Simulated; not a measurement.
# CHNa (triplet): B3LYP, BHLYP, wB97M-V over a scan of the scale of all distances, cc-pVDZ, part 2 of 3

Gaussian basis; cc-pVDZ, all electrons in the functionals.

## (12) BHLYP, 1.099

in.yaml reads:

```yaml
crystal:
  periodic: [false, false, false]
  atoms:
    - {symbol: C, position_ang: [0.000000, 0.000000, 0.398648]}
    - {symbol: Na, position_ang: [0.000000, 0.000000, -2.008404]}
    - {symbol: H, position_ang: [0.000000, 0.000000, 1.609756]}
basis:
  gaussian: {orbitals: cc-pVDZ}
magnetization: {spin_polarized: true, initial_magnetization: 2}
hamiltonian: {xc: {name: BHLYP}}
```

Launch:

```sh
$ dft run in.yaml --threads 1 --pin off --events-out ev --progress --plain --max-ram 2393MiB
```

Log (excerpt; [...] marks lines left out):

```text
Functional definition: BHLYP
  name "BHLYP"
  cite "Becke, J. Chem. Phys. 98, 1372 (1993) doi:10.1063/1.464304"
  cite "Becke, Phys. Rev. A 38, 3098 (1988) doi:10.1103/PhysRevA.38.3098"
  cite "Lee, Yang & Parr, Phys. Rev. B 37, 785 (1988) doi:10.1103/PhysRevB.37.785"
[...]
346 factors; integrals over basis functions are off by at most 4.9e-4 eV
[...]
mean field -5464.14898901 eV, -200.8037716129 hartree, gradient 4.9e-5 eV, S^2 2.016466; 0 other end points of the search recorded, 0 dependent functions left out
reference -5464.14914817 eV, -200.8037774618 hartree; 10, 8 occupied and 27, 29 virtual orbitals, 346 factors
Total energy: -5464.14914817 eV, -200.8037774618 hartree
```

Wall time 1.2 s (1 thread of Arm Neoverse V2, shared host).

From the report: ⟨S²⟩ of the determinant 2.016 (pure triplet: 2.00).

From 1.000: +27.4 kJ/mol.

## (13) BHLYP, 1.290

in.yaml reads:

```yaml
crystal:
  periodic: [false, false, false]
  atoms:
    - {symbol: C, position_ang: [0.000000, 0.000000, 0.467931]}
    - {symbol: Na, position_ang: [0.000000, 0.000000, -2.357453]}
    - {symbol: H, position_ang: [0.000000, 0.000000, 1.889522]}
basis:
  gaussian: {orbitals: cc-pVDZ}
magnetization: {spin_polarized: true, initial_magnetization: 2}
hamiltonian: {xc: {name: BHLYP}}
```

The command is unchanged.

Log (excerpt; [...] marks lines left out):

```text
Functional definition: BHLYP
  name "BHLYP"
  cite "Becke, J. Chem. Phys. 98, 1372 (1993) doi:10.1063/1.464304"
  cite "Becke, Phys. Rev. A 38, 3098 (1988) doi:10.1103/PhysRevA.38.3098"
  cite "Lee, Yang & Parr, Phys. Rev. B 37, 785 (1988) doi:10.1103/PhysRevB.37.785"
[...]
344 factors; integrals over basis functions are off by at most 1.3e-3 eV
[...]
mean field -5462.80860973 eV, -200.7545135829 hartree, gradient 2.3e-5 eV, S^2 2.024984; 2 other end points of the search recorded, 0 dependent functions left out
reference -5462.80877111 eV, -200.7545195136 hartree; 10, 8 occupied and 27, 29 virtual orbitals, 344 factors
Total energy: -5462.80877111 eV, -200.7545195136 hartree
```

Run time: 1.6 s. Hardware: 1 thread of Arm Neoverse V2, shared host.

From the report: ⟨S²⟩ of the determinant 2.025 (pure triplet: 2.00).

From 1.000: +156.8 kJ/mol.

## (14) BHLYP, 1.513

in.yaml reads:

```yaml
crystal:
  periodic: [false, false, false]
  atoms:
    - {symbol: C, position_ang: [0.000000, 0.000000, 0.548821]}
    - {symbol: Na, position_ang: [0.000000, 0.000000, -2.764982]}
    - {symbol: H, position_ang: [0.000000, 0.000000, 2.216161]}
basis:
  gaussian: {orbitals: cc-pVDZ}
magnetization: {spin_polarized: true, initial_magnetization: 2}
hamiltonian: {xc: {name: BHLYP}}
```

Launched as before.

Log (excerpt; [...] marks lines left out):

```text
Functional definition: BHLYP
  name "BHLYP"
  cite "Becke, J. Chem. Phys. 98, 1372 (1993) doi:10.1063/1.464304"
  cite "Becke, Phys. Rev. A 38, 3098 (1988) doi:10.1103/PhysRevA.38.3098"
  cite "Lee, Yang & Parr, Phys. Rev. B 37, 785 (1988) doi:10.1103/PhysRevB.37.785"
[...]
346 factors; integrals over basis functions are off by at most 1.4e-3 eV
[...]
mean field -5461.10451838 eV, -200.6918893810 hartree, gradient 1.7e-5 eV, S^2 2.037252; 6 other end points of the search recorded, 0 dependent functions left out
reference -5461.10468789 eV, -200.6918956101 hartree; 10, 8 occupied and 27, 29 virtual orbitals, 346 factors
Total energy: -5461.10468789 eV, -200.6918956101 hartree
```

Run time: 2.7 s. Hardware: 1 thread of Arm Neoverse V2, shared host.

From the report: ⟨S²⟩ of the determinant 2.037 (pure triplet: 2.00).

From 1.000: +321.2 kJ/mol.

## (15) BHLYP, 1.723

in.yaml reads:

```yaml
crystal:
  periodic: [false, false, false]
  atoms:
    - {symbol: C, position_ang: [0.000000, 0.000000, 0.624996]}
    - {symbol: Na, position_ang: [0.000000, 0.000000, -3.148753]}
    - {symbol: H, position_ang: [0.000000, 0.000000, 2.523757]}
basis:
  gaussian: {orbitals: cc-pVDZ}
magnetization: {spin_polarized: true, initial_magnetization: 2}
hamiltonian: {xc: {name: BHLYP}}
```

The command is unchanged.

Log (excerpt; [...] marks lines left out):

```text
Functional definition: BHLYP
  name "BHLYP"
  cite "Becke, J. Chem. Phys. 98, 1372 (1993) doi:10.1063/1.464304"
  cite "Becke, Phys. Rev. A 38, 3098 (1988) doi:10.1103/PhysRevA.38.3098"
  cite "Lee, Yang & Parr, Phys. Rev. B 37, 785 (1988) doi:10.1103/PhysRevB.37.785"
[...]
345 factors; integrals over basis functions are off by at most 9.0e-4 eV
[...]
mean field -5459.93487140 eV, -200.6489056472 hartree, gradient 6.0e-6 eV, S^2 2.376334; 9 other end points of the search recorded, 0 dependent functions left out
reference -5459.93504691 eV, -200.6489120971 hartree; 10, 8 occupied and 27, 29 virtual orbitals, 345 factors
Total energy: -5459.93504691 eV, -200.6489120971 hartree
```

Run time: 5.5 s. Hardware: 1 thread of Arm Neoverse V2, shared host.

From the report: ⟨S²⟩ of the determinant 2.376 (pure triplet: 2.00).

From 1.000: +434.0 kJ/mol.

## (16) BHLYP, 1.963

in.yaml reads:

```yaml
crystal:
  periodic: [false, false, false]
  atoms:
    - {symbol: C, position_ang: [0.000000, 0.000000, 0.712053]}
    - {symbol: Na, position_ang: [0.000000, 0.000000, -3.587349]}
    - {symbol: H, position_ang: [0.000000, 0.000000, 2.875296]}
basis:
  gaussian: {orbitals: cc-pVDZ}
magnetization: {spin_polarized: true, initial_magnetization: 2}
hamiltonian: {xc: {name: BHLYP}}
```

The command is unchanged.

Log (excerpt; [...] marks lines left out):

```text
Functional definition: BHLYP
  name "BHLYP"
  cite "Becke, J. Chem. Phys. 98, 1372 (1993) doi:10.1063/1.464304"
  cite "Becke, Phys. Rev. A 38, 3098 (1988) doi:10.1103/PhysRevA.38.3098"
  cite "Lee, Yang & Parr, Phys. Rev. B 37, 785 (1988) doi:10.1103/PhysRevB.37.785"
[...]
342 factors; integrals over basis functions are off by at most 2.1e-3 eV
[...]
mean field -5459.31140791 eV, -200.6259937866 hartree, gradient 5.8e-6 eV, S^2 2.697429; 14 other end points of the search recorded, 0 dependent functions left out
reference -5459.31158497 eV, -200.6260002933 hartree; 10, 8 occupied and 27, 29 virtual orbitals, 342 factors
Total energy: -5459.31158497 eV, -200.6260002933 hartree
```

Run time: 11 s. Hardware: 1 thread of Arm Neoverse V2, shared host.

From the report: ⟨S²⟩ of the determinant 2.697 (pure triplet: 2.00). The determinant of BHLYP (⟨S²⟩ 2.70) is far from a pure spin state, so its energy mixes those of several spin states; that is harmless only where they are near-degenerate.

From 1.000: +494.2 kJ/mol.

## (17) BHLYP, 2.406

in.yaml reads:

```yaml
crystal:
  periodic: [false, false, false]
  atoms:
    - {symbol: C, position_ang: [0.000000, 0.000000, 0.872745]}
    - {symbol: Na, position_ang: [0.000000, 0.000000, -4.396924]}
    - {symbol: H, position_ang: [0.000000, 0.000000, 3.524179]}
basis:
  gaussian: {orbitals: cc-pVDZ}
magnetization: {spin_polarized: true, initial_magnetization: 2}
hamiltonian: {xc: {name: BHLYP}}
```

The command is unchanged.

Log (excerpt; [...] marks lines left out):

```text
Functional definition: BHLYP
  name "BHLYP"
  cite "Becke, J. Chem. Phys. 98, 1372 (1993) doi:10.1063/1.464304"
  cite "Becke, Phys. Rev. A 38, 3098 (1988) doi:10.1103/PhysRevA.38.3098"
  cite "Lee, Yang & Parr, Phys. Rev. B 37, 785 (1988) doi:10.1103/PhysRevB.37.785"
[...]
344 factors; integrals over basis functions are off by at most 6.5e-4 eV
[...]
mean field -5458.95169145 eV, -200.6127744506 hartree, gradient 1.7e-6 eV, S^2 2.914579; 11 other end points of the search recorded, 0 dependent functions left out
reference -5458.95187991 eV, -200.6127813761 hartree; 10, 8 occupied and 27, 29 virtual orbitals, 344 factors
Total energy: -5458.95187991 eV, -200.6127813761 hartree
```

Run time: 11 s. Hardware: 1 thread of Arm Neoverse V2, shared host.

From the report: ⟨S²⟩ of the determinant 2.915 (pure triplet: 2.00). The determinant of BHLYP (⟨S²⟩ 2.91) is far from a pure spin state, so its energy mixes those of several spin states; that is harmless only where they are near-degenerate.

From 1.000: +528.9 kJ/mol.

## (18) wB97M-V, 0.893

in.yaml reads:

```yaml
crystal:
  periodic: [false, false, false]
  atoms:
    - {symbol: C, position_ang: [0.000000, 0.000000, 0.323924]}
    - {symbol: Na, position_ang: [0.000000, 0.000000, -1.631942]}
    - {symbol: H, position_ang: [0.000000, 0.000000, 1.308018]}
basis:
  gaussian: {orbitals: cc-pVDZ}
magnetization: {spin_polarized: true, initial_magnetization: 2}
hamiltonian: {xc: {name: wB97M-V}}
output: {forces: true, orbitals: {seedname: orbitals}}
```

Launched as before.

Log:

```text
Functional definition: wB97M-V
  name "wB97M-V"
  cite "Mardirossian & Head-Gordon, J. Chem. Phys. 144, 214110 (2016) doi:10.1063/1.4952647"
  cite "Becke, J. Chem. Phys. 107, 8554 (1997) doi:10.1063/1.475007"
  cite "Vydrov & Van Voorhis, J. Chem. Phys. 133, 244103 (2010) doi:10.1063/1.3521275"
  # Of w^i u^j: cxij and so on, Table III.
  parameter omega = 0.3/bohr
  parameter cx = 0.15
  parameter cx01 = 1.007
  parameter cx10 = 0.259
  parameter css00 = 0.443
  parameter css04 = -1.437
  parameter css10 = -4.535
  parameter css20 = -3.390
  parameter css43 = 4.278
  parameter cos00 = 1.000
  parameter cos10 = 1.358
  parameter cos20 = 2.924
  parameter cos21 = -8.812
  parameter cos60 = -1.390
  parameter cos61 = 9.142
  parameter b = 6.0
  parameter c = 0.01
  gx(w, u) = 1 - cx + cx01*u + cx10*w
  gss(w, u) = css00 + css04*u^4 + css10*w + css20*w^2 + css43*w^4*u^3
  gos(w, u) = cos00 + cos10*w + (cos20 + cos21*u)*w^2 + (cos60 + cos61*u)*w^6
  exchange = spin_sum(e_x_unif_sr(omega)*gx(b97_w, b97_u_x)) + cx*exact_x_sr(omega) + exact_x_lr(omega)
  correlation = spin_sum(e_c_pw_mod_same_spin*gss(b97_w, b97_u_same))
      + integral(e_c_pw_mod_opposite_spin*gos(b97_w_opposite, b97_u_opposite)) + vv10(b, c)
344 factors; integrals over basis functions are off by at most 3.8e-4 eV
150 factors; integrals over basis functions are off by at most 7.7e-5 eV
mean field evaluation 1: about -5461.2835 eV, gradient 1.8e1 eV
mean field evaluation 2: about -5462.5092 eV, gradient 1.3e1 eV
mean field evaluation 4: about -5463.5717 eV, gradient 5.9e-1 eV
mean field evaluation 8: about -5463.6125 eV, gradient 3.6e-2 eV
mean field evaluation 16: about -5463.6125 eV, gradient 3.6e-5 eV
mean field -5463.61251675 eV, -200.7840566209 hartree, gradient 3.6e-5 eV, S^2 2.007979; 0 other end points of the search recorded, 0 dependent functions left out
the calculation of the forces begins
reference -5463.61258013 eV, -200.7840589503 hartree; 10, 8 occupied and 27, 29 virtual orbitals, 344 factors
Total energy: -5463.61258013 eV, -200.7840589503 hartree
Atom 0 at     0.000000     0.000000     0.323924 Å, force    -0.000000    -0.000000    -3.241303 eV/Å
Atom 1 at     0.000000     0.000000    -1.631942 Å, force     0.000000    -0.000000    -2.735718 eV/Å
Atom 2 at     0.000000     0.000000     1.308018 Å, force     0.000000     0.000000     5.977020 eV/Å
Dipole moment:    -0.000000    -0.000000    -1.172624 e Å
```

It took 7 s on 1 thread of Arm Neoverse V2, shared host.

From the report: ⟨S²⟩ of the determinant 2.008 (pure triplet: 2.00).

## (19) wB97M-V, 1.000

in.yaml reads:

```yaml
crystal:
  periodic: [false, false, false]
  atoms:
    - {symbol: C, position_ang: [0.000000, 0.000000, 0.362737]}
    - {symbol: Na, position_ang: [0.000000, 0.000000, -1.827483]}
    - {symbol: H, position_ang: [0.000000, 0.000000, 1.464746]}
basis:
  gaussian: {orbitals: cc-pVDZ}
magnetization: {spin_polarized: true, initial_magnetization: 2}
hamiltonian: {xc: {name: wB97M-V}}
output: {orbitals: {seedname: orbitals}}
```

The command is unchanged.

Log (excerpt; [...] marks lines left out):

```text
Functional definition: wB97M-V
  name "wB97M-V"
  cite "Mardirossian & Head-Gordon, J. Chem. Phys. 144, 214110 (2016) doi:10.1063/1.4952647"
  cite "Becke, J. Chem. Phys. 107, 8554 (1997) doi:10.1063/1.475007"
  cite "Vydrov & Van Voorhis, J. Chem. Phys. 133, 244103 (2010) doi:10.1063/1.3521275"
  # Of w^i u^j: cxij and so on, Table III.
[...]
  gx(w, u) = 1 - cx + cx01*u + cx10*w
[...]
344 factors; integrals over basis functions are off by at most 8.8e-4 eV
150 factors; integrals over basis functions are off by at most 1.1e-4 eV
[...]
mean field -5464.22891908 eV, -200.8067089889 hartree, gradient 4.3e-5 eV, S^2 2.009678; 0 other end points of the search recorded, 0 dependent functions left out
reference -5464.22897887 eV, -200.8067111859 hartree; 10, 8 occupied and 27, 29 virtual orbitals, 344 factors
Total energy: -5464.22897887 eV, -200.8067111859 hartree
```

Wall time 6 s (1 thread of Arm Neoverse V2, shared host).

From the report: ⟨S²⟩ of the determinant 2.010 (pure triplet: 2.00).

## (20) wB97M-V, 1.099

in.yaml reads:

```yaml
crystal:
  periodic: [false, false, false]
  atoms:
    - {symbol: C, position_ang: [0.000000, 0.000000, 0.398648]}
    - {symbol: Na, position_ang: [0.000000, 0.000000, -2.008404]}
    - {symbol: H, position_ang: [0.000000, 0.000000, 1.609756]}
basis:
  gaussian: {orbitals: cc-pVDZ}
magnetization: {spin_polarized: true, initial_magnetization: 2}
hamiltonian: {xc: {name: wB97M-V}}
output: {orbitals: {seedname: orbitals}}
```

Same command.

Log:

```text
Functional definition: wB97M-V
  name "wB97M-V"
  cite "Mardirossian & Head-Gordon, J. Chem. Phys. 144, 214110 (2016) doi:10.1063/1.4952647"
  cite "Becke, J. Chem. Phys. 107, 8554 (1997) doi:10.1063/1.475007"
  cite "Vydrov & Van Voorhis, J. Chem. Phys. 133, 244103 (2010) doi:10.1063/1.3521275"
  # Of w^i u^j: cxij and so on, Table III.
  parameter omega = 0.3/bohr
  parameter cx = 0.15
  parameter cx01 = 1.007
  parameter cx10 = 0.259
  parameter css00 = 0.443
  parameter css04 = -1.437
  parameter css10 = -4.535
  parameter css20 = -3.390
  parameter css43 = 4.278
  parameter cos00 = 1.000
  parameter cos10 = 1.358
  parameter cos20 = 2.924
  parameter cos21 = -8.812
  parameter cos60 = -1.390
  parameter cos61 = 9.142
  parameter b = 6.0
  parameter c = 0.01
  gx(w, u) = 1 - cx + cx01*u + cx10*w
  gss(w, u) = css00 + css04*u^4 + css10*w + css20*w^2 + css43*w^4*u^3
  gos(w, u) = cos00 + cos10*w + (cos20 + cos21*u)*w^2 + (cos60 + cos61*u)*w^6
  exchange = spin_sum(e_x_unif_sr(omega)*gx(b97_w, b97_u_x)) + cx*exact_x_sr(omega) + exact_x_lr(omega)
  correlation = spin_sum(e_c_pw_mod_same_spin*gss(b97_w, b97_u_same))
      + integral(e_c_pw_mod_opposite_spin*gos(b97_w_opposite, b97_u_opposite)) + vv10(b, c)
346 factors; integrals over basis functions are off by at most 4.9e-4 eV
150 factors; integrals over basis functions are off by at most 1.3e-4 eV
mean field evaluation 1: about -5462.1459 eV, gradient 1.6e1 eV
mean field evaluation 2: about -5462.9757 eV, gradient 1.2e1 eV
mean field evaluation 4: about -5463.9559 eV, gradient 5.7e-1 eV
mean field evaluation 8: about -5463.9818 eV, gradient 4.9e-2 eV
mean field evaluation 16: about -5463.9819 eV, gradient 5.1e-5 eV
mean field -5463.98185579 eV, -200.7976295802 hartree, gradient 5.2e-5 eV, S^2 2.012027; 0 other end points of the search recorded, 0 dependent functions left out
reference -5463.98191185 eV, -200.7976316406 hartree; 10, 8 occupied and 27, 29 virtual orbitals, 346 factors
Total energy: -5463.98191185 eV, -200.7976316406 hartree
```

It took 6.5 s on 1 thread of Arm Neoverse V2, shared host.

From the report: ⟨S²⟩ of the determinant 2.012 (pure triplet: 2.00).

From 1.000: +23.8 kJ/mol.

(Continued in part 3 of 3.)
